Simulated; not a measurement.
## TiPbO$_{3}$, first-principles data

TiPbO3:
```
CELL_PARAMETERS angstrom
      3.88456     0.00000     0.00000
      0.00000     3.88456     0.00000
      0.00000     0.00000     3.88456
ATOMIC_POSITIONS crystal
  Ti 0.50000 0.50000 0.50000
  Pb 0.00000 0.00000 0.00000
  O  0.50000 0.00000 0.50000
  O  0.00000 0.50000 0.50000
  O  0.50000 0.50000 0.00000
```

Space group Pm-3m (No. 221), cubic perovskite; conventional cell a = b = c = 3.885 Å, α = β = γ = 90.00°.

Method: DFT-LDA with PAW potentials. The cell and atoms are relaxed at this level. Other levels are named where they apply.

Cell and energy:

- Volume per atom = 11.72 Å³
- Density = 8.59 g/cm³
- Formation energy from the elements (no fitted shifts) = -2.43 eV/atom

Electronic structure:

Band gap: 1.52 eV (smallest direct gap 1.52 eV)
Valence-band maximum: at X
Conduction-band minimum: at Γ
Electron effective mass, band 1 of 3 at the edge: 0.92 along [110], 0.69 along [111] (mₑ)
Electron effective mass, band 2 of 3 at the edge: 0.42 along [100], 0.78 along [110], 0.61 along [111] (mₑ)
Electron effective mass, band 3 of 3 at the edge: 0.42 along [100], 0.42 along [110], 0.61 along [111] (mₑ)
Hole effective mass: 0.21, 0.73, 0.73 mₑ (principal values)

Mechanics:

* **Bulk modulus (Birch–Murnaghan fit)**: 206 GPa
* **Pressure derivative B′**: 4.4
* **Elastic constants (relaxed ions, GPa)**: C11 = 348, C12 = 135, C44 = 105
* **Mechanical stability**: stable (all eigenvalues of C positive)
* **Hill bulk and shear moduli**: 206 and 105 GPa
* **Young's modulus**: 270 GPa
* **Poisson's ratio**: 0.28
* **Debye temperature from the elastic constants**: 512 K

Dielectric response:

Electronic dielectric constant ε∞ (DFPT): 8.58
Born charges (a third of the trace): Ti +7.22, Pb +3.91, O -3.71 e

Phonons:

- Highest zone-centre frequency (without LO–TO term) = 505 cm⁻¹
- Zone-centre stability = unstable, softest mode 143i cm⁻¹
- Dynamical stability on the path = unstable, down to 145i cm⁻¹

Measured values beside these (the calculation is for a static lattice, so differences also hold thermal and zero-point effects unless the basis says static lattice):

```tsv
quantity	measured	LDA	basis and source
a (Å)	3.930	3.885	0 K or low temperature; 0 K; cubic phase extrapolated to 0 K; as given in D. I. Bilc, R. Orlando, R. Shaltaf et al., Physical Review B (2008), arXiv:0805.0753
```

This is a known high-temperature phase of the composition, computed here at zero pressure and temperature. The cell was relaxed with LDA under the symmetry of its start. No spin polarisation was allowed. The references are the lowest solids computed at this level, not always the standard phases (solids in place of the gases). Scalar-relativistic: spin–orbit coupling is off unless named, which matters more the heavier the elements.

Potentials: the earlier of the program's two PAW sets. The files were generated under PBE; for other functionals the program regenerates the frozen cores, and for LDA and PBEsol the local potential too.
